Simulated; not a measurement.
**SiNH (singlet): RKS PBE0, RPA-PBE over a scan of the distance Si1–N2, 6-31G**

Aim: run SiNH (singlet) with these functionals over a scan of the distance Si1–N2, and hold them against the top wave-function level at the same points.

Method: 6-31G, all electrons in the functionals, frozen cores in the correlation of double hybrids and RPA; program: unnamed code, Gaussian basis.

Plan: RKS PBE0, RPA-PBE, at 1.258 Å; 1.421 Å; 1.546 Å; 1.666 Å; 1.872 Å; 2.150 Å; 2.454 Å; 2.818 Å; 3.327 Å; 4.137 Å; 5.242 Å (not every functional at every point).

19 further runs of the same task are left out: 18 that didn't finish, 1 set aside as unsound or not needed.

## Step 1: The geometry

The geometry derives from a PBE0/def2-TZVP stationary point (not a proven minimum). One bond is set to the value named and the two fragments are kept rigid.

3 atoms, charge 0, spin multiplicity 1.

Atoms are counted from 1 here; the program's logs count them from 0.

Bond lengths: Si1–N2 1.546 Å, N2–H3 1.000 Å. Angles: Si1–N2–H3 180.0°.

No dispersion term is added.

The geometry shown and the zero of energy belong to the point 1.546 Å. The yardstick, FCI, and other wave-function levels (R restricted, U unrestricted, valence and pair active spaces) come from earlier runs.

## Step 2: RKS PBE0, 1.666 Å

in.yaml

```yaml
crystal:
  periodic: [false, false, false]
  atoms:
    - {symbol: Si, position_ang: [0.000000, 0.000000, -1.443872]}
    - {symbol: N, position_ang: [0.000000, 0.000000, 0.222128]}
    - {symbol: H, position_ang: [0.000000, 0.000000, 1.221744]}
basis:
  gaussian: {orbitals: 6-31G}
hamiltonian: {xc: {name: PBE0}}
```

The run is started by

```console
dft run in.yaml --threads 1 --pin off --events-out ev --progress --plain --max-ram 2393MiB
```

Standard output:

```text
Functional definition: PBE0
  name "PBE0"
  cite "Adamo & Barone, J. Chem. Phys. 110, 6158 (1999) doi:10.1063/1.478522"
  cite "Perdew, Burke & Ernzerhof, Phys. Rev. Lett. 77, 3865 (1996) doi:10.1103/PhysRevLett.77.3865"
  parent pbe
  parameter a = 0.25
  parameter kappa = 0.804
  parameter beta = 0.06672455060314922
  exchange = (1 - a)*pbe_x(kappa = kappa, mu = beta*pi^2/3) + a*exact_x
  correlation = pbe_c(beta = beta)
304 factors; integrals over basis functions are off by at most 2.6e-4 eV
mean field evaluation 1: about -9366.4442 eV, gradient 6.4e1 eV
mean field evaluation 2: about -9299.9934 eV, gradient 1.3e2 eV
mean field evaluation 4: about -9376.1870 eV, gradient 4.4e0 eV
mean field evaluation 8: about -9376.2379 eV, gradient 2.5e-2 eV
mean field -9376.23794515 eV, -344.5703890418 hartree, gradient 6.9e-6 eV, S^2 0.000000; 0 other end points of the search recorded, 0 dependent functions left out
reference -9376.23796346 eV, -344.5703897146 hartree; 11, 11 occupied and 13, 13 virtual orbitals, 304 factors
Total energy: -9376.23796346 eV, -344.5703897146 hartree
```

Run time: 1.3 s. Hardware: 1 thread of AMD EPYC, shared host.

## Step 3: RKS PBE0, 1.872 Å

in.yaml

```yaml
crystal:
  periodic: [false, false, false]
  atoms:
    - {symbol: Si, position_ang: [0.000000, 0.000000, 1.581205]}
    - {symbol: N, position_ang: [0.000000, 0.000000, -0.290795]}
    - {symbol: H, position_ang: [0.000000, 0.000000, -1.290411]}
basis:
  gaussian: {orbitals: 6-31G}
hamiltonian: {xc: {name: PBE0}}
```

Same command.

Standard output:

```text
Functional definition: PBE0
  name "PBE0"
  cite "Adamo & Barone, J. Chem. Phys. 110, 6158 (1999) doi:10.1063/1.478522"
  cite "Perdew, Burke & Ernzerhof, Phys. Rev. Lett. 77, 3865 (1996) doi:10.1103/PhysRevLett.77.3865"
  parent pbe
  parameter a = 0.25
  parameter kappa = 0.804
  parameter beta = 0.06672455060314922
  exchange = (1 - a)*pbe_x(kappa = kappa, mu = beta*pi^2/3) + a*exact_x
  correlation = pbe_c(beta = beta)
304 factors; integrals over basis functions are off by at most 3.0e-4 eV
mean field evaluation 1: about -9362.9192 eV, gradient 6.7e1 eV
mean field evaluation 2: about -9274.3504 eV, gradient 1.4e2 eV
mean field evaluation 4: about -9375.0009 eV, gradient 5.1e0 eV
mean field evaluation 8: about -9375.1049 eV, gradient 1.6e-1 eV
mean field -9375.10344808 eV, -344.5286970437 hartree, gradient 1.4e-5 eV, S^2 0.000000; 0 other end points of the search recorded, 0 dependent functions left out
reference -9375.10346552 eV, -344.5286976844 hartree; 11, 11 occupied and 13, 13 virtual orbitals, 304 factors
Total energy: -9375.10346552 eV, -344.5286976844 hartree
```

Run time: 1.2 s. Hardware: 1 thread of AMD EPYC, shared host.

## Step 4: RKS PBE0, 2.150 Å

in.yaml

```yaml
crystal:
  periodic: [false, false, false]
  atoms:
    - {symbol: Si, position_ang: [0.000000, 0.000000, 1.766539]}
    - {symbol: N, position_ang: [0.000000, 0.000000, -0.383461]}
    - {symbol: H, position_ang: [0.000000, 0.000000, -1.383077]}
basis:
  gaussian: {orbitals: 6-31G}
hamiltonian: {xc: {name: PBE0}}
```

Launched as before.

Standard output:

```text
Functional definition: PBE0
  name "PBE0"
  cite "Adamo & Barone, J. Chem. Phys. 110, 6158 (1999) doi:10.1063/1.478522"
  cite "Perdew, Burke & Ernzerhof, Phys. Rev. Lett. 77, 3865 (1996) doi:10.1103/PhysRevLett.77.3865"
  parent pbe
  parameter a = 0.25
  parameter kappa = 0.804
  parameter beta = 0.06672455060314922
  exchange = (1 - a)*pbe_x(kappa = kappa, mu = beta*pi^2/3) + a*exact_x
  correlation = pbe_c(beta = beta)
304 factors; integrals over basis functions are off by at most 3.0e-4 eV
mean field evaluation 1: about -9356.1016 eV, gradient 7.4e1 eV
mean field evaluation 2: about -9238.9976 eV, gradient 1.3e2 eV
mean field evaluation 4: about -9369.2290 eV, gradient 3.6e1 eV
mean field evaluation 8: about -9372.9654 eV, gradient 1.7e0 eV
mean field evaluation 16: about -9372.9718 eV, gradient 2.7e-4 eV
mean field -9372.97175452 eV, -344.4503587502 hartree, gradient 9.5e-6 eV, S^2 0.000000; 0 other end points of the search recorded, 0 dependent functions left out
reference -9372.97177157 eV, -344.4503593768 hartree; 11, 11 occupied and 13, 13 virtual orbitals, 304 factors
Total energy: -9372.97177157 eV, -344.4503593768 hartree
```

Wall time 0.89 s (1 thread of AMD EPYC, shared host).

## Step 5: RKS PBE0, 2.454 Å

in.yaml

```yaml
crystal:
  periodic: [false, false, false]
  atoms:
    - {symbol: Si, position_ang: [0.000000, 0.000000, 1.969205]}
    - {symbol: N, position_ang: [0.000000, 0.000000, -0.484795]}
    - {symbol: H, position_ang: [0.000000, 0.000000, -1.484411]}
basis:
  gaussian: {orbitals: 6-31G}
hamiltonian: {xc: {name: PBE0}}
```

Same command.

Standard output:

```text
Functional definition: PBE0
  name "PBE0"
  cite "Adamo & Barone, J. Chem. Phys. 110, 6158 (1999) doi:10.1063/1.478522"
  cite "Perdew, Burke & Ernzerhof, Phys. Rev. Lett. 77, 3865 (1996) doi:10.1103/PhysRevLett.77.3865"
  parent pbe
  parameter a = 0.25
  parameter kappa = 0.804
  parameter beta = 0.06672455060314922
  exchange = (1 - a)*pbe_x(kappa = kappa, mu = beta*pi^2/3) + a*exact_x
  correlation = pbe_c(beta = beta)
304 factors; integrals over basis functions are off by at most 3.2e-4 eV
mean field evaluation 1: about -9348.7488 eV, gradient 7.9e1 eV
mean field evaluation 2: about -9212.0994 eV, gradient 1.3e2 eV
mean field evaluation 4: about -9333.1075 eV, gradient 9.7e1 eV
mean field evaluation 8: about -9351.2018 eV, gradient 6.5e1 eV
mean field evaluation 16: about -9370.8605 eV, gradient 9.2e-6 eV
mean field -9370.86049705 eV, -344.3727714694 hartree, gradient 9.1e-6 eV, S^2 0.000000; 0 other end points of the search recorded, 0 dependent functions left out
reference -9370.86051508 eV, -344.3727721318 hartree; 11, 11 occupied and 13, 13 virtual orbitals, 304 factors
Total energy: -9370.86051508 eV, -344.3727721318 hartree
```

Run time: 1.4 s. Hardware: 1 thread of AMD EPYC, shared host.

## Step 6: RKS PBE0, 2.818 Å

in.yaml

```yaml
crystal:
  periodic: [false, false, false]
  atoms:
    - {symbol: Si, position_ang: [0.000000, 0.000000, 2.211872]}
    - {symbol: N, position_ang: [0.000000, 0.000000, -0.606128]}
    - {symbol: H, position_ang: [0.000000, 0.000000, -1.605744]}
basis:
  gaussian: {orbitals: 6-31G}
hamiltonian: {xc: {name: PBE0}}
```

Same command.

Standard output:

```text
Functional definition: PBE0
  name "PBE0"
  cite "Adamo & Barone, J. Chem. Phys. 110, 6158 (1999) doi:10.1063/1.478522"
  cite "Perdew, Burke & Ernzerhof, Phys. Rev. Lett. 77, 3865 (1996) doi:10.1103/PhysRevLett.77.3865"
  parent pbe
  parameter a = 0.25
  parameter kappa = 0.804
  parameter beta = 0.06672455060314922
  exchange = (1 - a)*pbe_x(kappa = kappa, mu = beta*pi^2/3) + a*exact_x
  correlation = pbe_c(beta = beta)
304 factors; integrals over basis functions are off by at most 3.7e-4 eV
mean field evaluation 1: about -9342.1690 eV, gradient 8.1e1 eV
mean field evaluation 2: about -9188.5642 eV, gradient 1.3e2 eV
mean field evaluation 4: about -9258.8933 eV, gradient 1.3e2 eV
mean field evaluation 8: about -9349.3094 eV, gradient 5.7e1 eV
mean field evaluation 16: about -9369.0324 eV, gradient 5.7e-6 eV
mean field -9369.03235053 eV, -344.3055883237 hartree, gradient 5.6e-6 eV, S^2 0.000000; 2 other end points of the search recorded, 0 dependent functions left out
reference -9369.03236813 eV, -344.3055889707 hartree; 11, 11 occupied and 13, 13 virtual orbitals, 304 factors
Total energy: -9369.03236813 eV, -344.3055889707 hartree
```

Run time: 1.3 s. Hardware: 1 thread of AMD EPYC, shared host.

## Step 7: RKS PBE0, 3.327 Å

in.yaml

```yaml
crystal:
  periodic: [false, false, false]
  atoms:
    - {symbol: Si, position_ang: [0.000000, 0.000000, 2.551205]}
    - {symbol: N, position_ang: [0.000000, 0.000000, -0.775795]}
    - {symbol: H, position_ang: [0.000000, 0.000000, -1.775411]}
basis:
  gaussian: {orbitals: 6-31G}
hamiltonian: {xc: {name: PBE0}}
```

The command is unchanged.

Standard output:

```text
Functional definition: PBE0
  name "PBE0"
  cite "Adamo & Barone, J. Chem. Phys. 110, 6158 (1999) doi:10.1063/1.478522"
  cite "Perdew, Burke & Ernzerhof, Phys. Rev. Lett. 77, 3865 (1996) doi:10.1103/PhysRevLett.77.3865"
  parent pbe
  parameter a = 0.25
  parameter kappa = 0.804
  parameter beta = 0.06672455060314922
  exchange = (1 - a)*pbe_x(kappa = kappa, mu = beta*pi^2/3) + a*exact_x
  correlation = pbe_c(beta = beta)
304 factors; integrals over basis functions are off by at most 3.9e-4 eV
mean field evaluation 1: about -9336.6579 eV, gradient 8.2e1 eV
mean field evaluation 2: about -8987.6994 eV, gradient 8.7e1 eV
mean field evaluation 4: about -9187.0706 eV, gradient 1.7e2 eV
mean field evaluation 8: about -9367.5357 eV, gradient 2.8e0 eV
mean field evaluation 16: about -9367.7082 eV, gradient 1.8e-2 eV
mean field evaluation 32: about -9367.6577 eV, gradient 2.8e0 eV
mean field -9367.70823968 eV, -344.2569281474 hartree, gradient 3.0e-5 eV, S^2 0.000000; 8 other end points of the search recorded, 0 dependent functions left out
reference -9367.70825806 eV, -344.2569288231 hartree; 11, 11 occupied and 13, 13 virtual orbitals, 304 factors
Total energy: -9367.70825806 eV, -344.2569288231 hartree
```

Run time: 2.3 s. Hardware: 1 thread of AMD EPYC, shared host.

## Step 8: RKS PBE0, 4.137 Å

in.yaml

```yaml
crystal:
  periodic: [false, false, false]
  atoms:
    - {symbol: Si, position_ang: [0.000000, 0.000000, 3.091205]}
    - {symbol: N, position_ang: [0.000000, 0.000000, -1.045795]}
    - {symbol: H, position_ang: [0.000000, 0.000000, -2.045411]}
basis:
  gaussian: {orbitals: 6-31G}
hamiltonian: {xc: {name: PBE0}}
```

Same command.

Standard output:

```text
Functional definition: PBE0
  name "PBE0"
  cite "Adamo & Barone, J. Chem. Phys. 110, 6158 (1999) doi:10.1063/1.478522"
  cite "Perdew, Burke & Ernzerhof, Phys. Rev. Lett. 77, 3865 (1996) doi:10.1103/PhysRevLett.77.3865"
  parent pbe
  parameter a = 0.25
  parameter kappa = 0.804
  parameter beta = 0.06672455060314922
  exchange = (1 - a)*pbe_x(kappa = kappa, mu = beta*pi^2/3) + a*exact_x
  correlation = pbe_c(beta = beta)
304 factors; integrals over basis functions are off by at most 4.0e-4 eV
mean field evaluation 1: about -9332.1260 eV, gradient 8.3e1 eV
mean field evaluation 2: about -8962.9007 eV, gradient 8.4e1 eV
mean field evaluation 4: about -9169.9448 eV, gradient 1.8e2 eV
mean field evaluation 8: about -9366.1279 eV, gradient 1.1e1 eV
mean field evaluation 16: about -9367.1512 eV, gradient 1.3e-1 eV
mean field evaluation 32: about -9366.0021 eV, gradient 1.3e1 eV
mean field evaluation 64: about -9367.0382 eV, gradient 8.4e-2 eV
mean field evaluation 96: about -9366.8673 eV, gradient 2.9e-1 eV
mean field evaluation 128: about -9366.9646 eV, gradient 3.5e0 eV
mean field -9367.15002985 eV, -344.2364143145 hartree, gradient 1.4e-6 eV, S^2 0.000000; 14 other end points of the search recorded, 0 dependent functions left out
reference -9367.15004919 eV, -344.2364150253 hartree; 11, 11 occupied and 13, 13 virtual orbitals, 304 factors
Total energy: -9367.15004919 eV, -344.2364150253 hartree
```

Wall time 4.8 s (1 thread of AMD EPYC, shared host).

## Step 9: RKS PBE0, 5.242 Å

in.yaml

```yaml
crystal:
  periodic: [false, false, false]
  atoms:
    - {symbol: Si, position_ang: [0.000000, 0.000000, -3.827872]}
    - {symbol: N, position_ang: [0.000000, 0.000000, 1.414128]}
    - {symbol: H, position_ang: [0.000000, 0.000000, 2.413744]}
basis:
  gaussian: {orbitals: 6-31G}
hamiltonian: {xc: {name: PBE0}}
```

Launched as before.

Standard output:

```text
Functional definition: PBE0
  name "PBE0"
  cite "Adamo & Barone, J. Chem. Phys. 110, 6158 (1999) doi:10.1063/1.478522"
  cite "Perdew, Burke & Ernzerhof, Phys. Rev. Lett. 77, 3865 (1996) doi:10.1103/PhysRevLett.77.3865"
  parent pbe
  parameter a = 0.25
  parameter kappa = 0.804
  parameter beta = 0.06672455060314922
  exchange = (1 - a)*pbe_x(kappa = kappa, mu = beta*pi^2/3) + a*exact_x
  correlation = pbe_c(beta = beta)
304 factors; integrals over basis functions are off by at most 4.1e-4 eV
mean field evaluation 1: about -9328.7959 eV, gradient 8.3e1 eV
mean field evaluation 2: about -8941.8134 eV, gradient 8.4e1 eV
mean field evaluation 4: about -9157.9320 eV, gradient 1.8e2 eV
mean field evaluation 8: about -9366.0473 eV, gradient 1.3e0 eV
mean field evaluation 16: about -9366.9681 eV, gradient 6.7e-5 eV
mean field evaluation 32: about -9366.9662 eV, gradient 2.3e-1 eV
mean field evaluation 64: about -9366.9523 eV, gradient 7.1e-4 eV
mean field evaluation 96: about -9339.6344 eV, gradient 6.2e1 eV
mean field -9366.96806499 eV, -344.2297272292 hartree, gradient 5.5e-7 eV, S^2 0.000000; 11 other end points of the search recorded, 0 dependent functions left out
reference -9366.96808544 eV, -344.2297279808 hartree; 11, 11 occupied and 13, 13 virtual orbitals, 304 factors
Total energy: -9366.96808544 eV, -344.2297279808 hartree
```

Run time: 5.5 s. Hardware: 1 thread of AMD EPYC, shared host.

## Step 10: RPA-PBE, 1.258 Å

in.yaml

```yaml
crystal:
  periodic: [false, false, false]
  atoms:
    - {symbol: Si, position_ang: [0.000000, 0.000000, 1.171872]}
    - {symbol: N, position_ang: [0.000000, 0.000000, -0.086128]}
    - {symbol: H, position_ang: [0.000000, 0.000000, -1.085744]}
basis:
  gaussian: {orbitals: 6-31G}
hamiltonian: {xc: {name: PBE}}
correlation: {method: rpa, electrons: outside_noble_gas}
```

Same command.

Standard output:

```text
Functional definition: PBE
  name "PBE"
  cite "Perdew, Burke & Ernzerhof, Phys. Rev. Lett. 77, 3865 (1996) doi:10.1103/PhysRevLett.77.3865"
  parent pbe
  parameter kappa = 0.804
  parameter beta = 0.06672455060314922
  exchange = pbe_x(kappa = kappa, mu = beta*pi^2/3)
  correlation = pbe_c(beta = beta)
309 factors; integrals over basis functions are off by at most 2.1e-4 eV
mean field evaluation 1: about -9356.0526 eV, gradient 8.2e1 eV
mean field evaluation 2: about -9356.0473 eV, gradient 8.2e1 eV
mean field evaluation 4: about -9367.9562 eV, gradient 2.8e1 eV
mean field evaluation 8: about -9370.5473 eV, gradient 1.3e-1 eV
mean field evaluation 16: about -9370.5423 eV, gradient 8.1e-7 eV
mean field evaluation 32: about -9293.8206 eV, gradient 3.6e1 eV
mean field -9370.54233932 eV, -344.3610793883 hartree, gradient 8.1e-7 eV, S^2 0.000000; 0 other end points of the search recorded, 0 dependent functions left out
6 core orbitals not correlated: weight in the atoms' cores, before any rotation towards them, 0.999 or more for the frozen orbitals, at most 0.000 for the correlated occupied ones
reference -9352.01829945 eV, -343.6803334792 hartree; 5, 5 occupied and 13, 13 virtual orbitals, 309 factors
Total energy: -9358.50147604 eV, -343.9185858242 hartree
```

Run time: 2.1 s. Hardware: 1 thread of AMD EPYC, shared host.

## Step 11: RPA-PBE, 1.421 Å

in.yaml

```yaml
crystal:
  periodic: [false, false, false]
  atoms:
    - {symbol: Si, position_ang: [0.000000, 0.000000, 1.280539]}
    - {symbol: N, position_ang: [0.000000, 0.000000, -0.140461]}
    - {symbol: H, position_ang: [0.000000, 0.000000, -1.140077]}
basis:
  gaussian: {orbitals: 6-31G}
hamiltonian: {xc: {name: PBE}}
correlation: {method: rpa, electrons: outside_noble_gas}
```

The command is unchanged.

Standard output:

```text
Functional definition: PBE
  name "PBE"
  cite "Perdew, Burke & Ernzerhof, Phys. Rev. Lett. 77, 3865 (1996) doi:10.1103/PhysRevLett.77.3865"
  parent pbe
  parameter kappa = 0.804
  parameter beta = 0.06672455060314922
  exchange = pbe_x(kappa = kappa, mu = beta*pi^2/3)
  correlation = pbe_c(beta = beta)
307 factors; integrals over basis functions are off by at most 2.3e-4 eV
mean field evaluation 1: about -9361.8497 eV, gradient 7.7e1 eV
mean field evaluation 2: about -9361.8425 eV, gradient 7.7e1 eV
mean field evaluation 4: about -9370.9244 eV, gradient 3.4e1 eV
mean field evaluation 8: about -9374.7707 eV, gradient 2.0e-1 eV
mean field evaluation 16: about -9374.7667 eV, gradient 8.8e-7 eV
mean field evaluation 32: about -9304.3538 eV, gradient 3.9e1 eV
mean field -9374.76670197 eV, -344.5163218523 hartree, gradient 8.8e-7 eV, S^2 0.000000; 0 other end points of the search recorded, 0 dependent functions left out
6 core orbitals not correlated: weight in the atoms' cores, before any rotation towards them, 1.000 or more for the frozen orbitals, at most 0.000 for the correlated occupied ones
reference -9355.96763182 eV, -343.8254687667 hartree; 5, 5 occupied and 13, 13 virtual orbitals, 307 factors
Total energy: -9362.87690362 eV, -344.0793798222 hartree
```

It took 1.6 s on 1 thread of AMD EPYC, shared host.

## Step 12: RPA-PBE, 1.546 Å

in.yaml

```yaml
crystal:
  periodic: [false, false, false]
  atoms:
    - {symbol: Si, position_ang: [0.000000, 0.000000, -1.363630]}
    - {symbol: N, position_ang: [0.000000, 0.000000, 0.182007]}
    - {symbol: H, position_ang: [0.000000, 0.000000, 1.181623]}
basis:
  gaussian: {orbitals: 6-31G}
hamiltonian: {xc: {name: PBE}}
correlation: {method: rpa, electrons: outside_noble_gas}
```

Launched as before.

Standard output:

```text
Functional definition: PBE
  name "PBE"
  cite "Perdew, Burke & Ernzerhof, Phys. Rev. Lett. 77, 3865 (1996) doi:10.1103/PhysRevLett.77.3865"
  parent pbe
  parameter kappa = 0.804
  parameter beta = 0.06672455060314922
  exchange = pbe_x(kappa = kappa, mu = beta*pi^2/3)
  correlation = pbe_c(beta = beta)
305 factors; integrals over basis functions are off by at most 2.4e-4 eV
mean field evaluation 1: about -9362.9343 eV, gradient 7.5e1 eV
mean field evaluation 2: about -9362.9288 eV, gradient 7.5e1 eV
mean field evaluation 4: about -9370.6865 eV, gradient 3.9e1 eV
mean field evaluation 8: about -9375.7905 eV, gradient 1.3e-1 eV
mean field evaluation 16: about -9375.7905 eV, gradient 2.2e-6 eV
mean field evaluation 32: about -9327.6419 eV, gradient 3.4e1 eV
mean field -9375.79052941 eV, -344.5539468168 hartree, gradient 2.2e-6 eV, S^2 0.000000; 0 other end points of the search recorded, 0 dependent functions left out
6 core orbitals not correlated: weight in the atoms' cores, before any rotation towards them, 1.000 or more for the frozen orbitals, at most 0.000 for the correlated occupied ones
reference -9356.70320416 eV, -343.8525005516 hartree; 5, 5 occupied and 13, 13 virtual orbitals, 305 factors
Total energy: -9364.00041364 eV, -344.1206680536 hartree
```

Run time: 2.4 s. Hardware: 1 thread of AMD EPYC, shared host.

## Step 13: RPA-PBE, 1.666 Å

in.yaml

```yaml
crystal:
  periodic: [false, false, false]
  atoms:
    - {symbol: Si, position_ang: [0.000000, 0.000000, -1.443872]}
    - {symbol: N, position_ang: [0.000000, 0.000000, 0.222128]}
    - {symbol: H, position_ang: [0.000000, 0.000000, 1.221744]}
basis:
  gaussian: {orbitals: 6-31G}
magnetization: {spin_polarized: true, initial_magnetization: 0}
hamiltonian: {xc: {name: PBE}}
correlation: {method: rpa, electrons: outside_noble_gas}
```

The command is unchanged.

Standard output:

```text
Functional definition: PBE
  name "PBE"
  cite "Perdew, Burke & Ernzerhof, Phys. Rev. Lett. 77, 3865 (1996) doi:10.1103/PhysRevLett.77.3865"
  parent pbe
  parameter kappa = 0.804
  parameter beta = 0.06672455060314922
  exchange = pbe_x(kappa = kappa, mu = beta*pi^2/3)
  correlation = pbe_c(beta = beta)
304 factors; integrals over basis functions are off by at most 2.6e-4 eV
mean field evaluation 1: about -9362.2502 eV, gradient 5.3e1 eV
mean field evaluation 2: about -9362.2476 eV, gradient 5.3e1 eV
mean field evaluation 4: about -9369.1373 eV, gradient 3.1e1 eV
mean field evaluation 8: about -9375.8362 eV, gradient 9.0e-1 eV
mean field evaluation 16: about -9375.8374 eV, gradient 2.9e-6 eV
mean field evaluation 32: about -9332.5942 eV, gradient 3.2e1 eV
mean field -9375.83737241 eV, -344.5556682652 hartree, gradient 2.9e-6 eV, S^2 0.000000; 0 other end points of the search recorded, 0 dependent functions left out
6 core orbitals not correlated: weight in the atoms' cores, before any rotation towards them, 1.000 or more for the frozen orbitals, at most 0.000 for the correlated occupied ones
reference -9356.42569055 eV, -343.8423021146 hartree; 5, 5 occupied and 13, 13 virtual orbitals, 304 factors
Total energy: -9364.14486884 eV, -344.1259766845 hartree
```

It took 2.4 s on 1 thread of AMD EPYC, shared host.

From the report: ⟨S²⟩ of the determinant 0.000 (pure singlet: 0.00).

From 1.546 Å: -0.144 eV.

(Continued in part 2 of 2.)
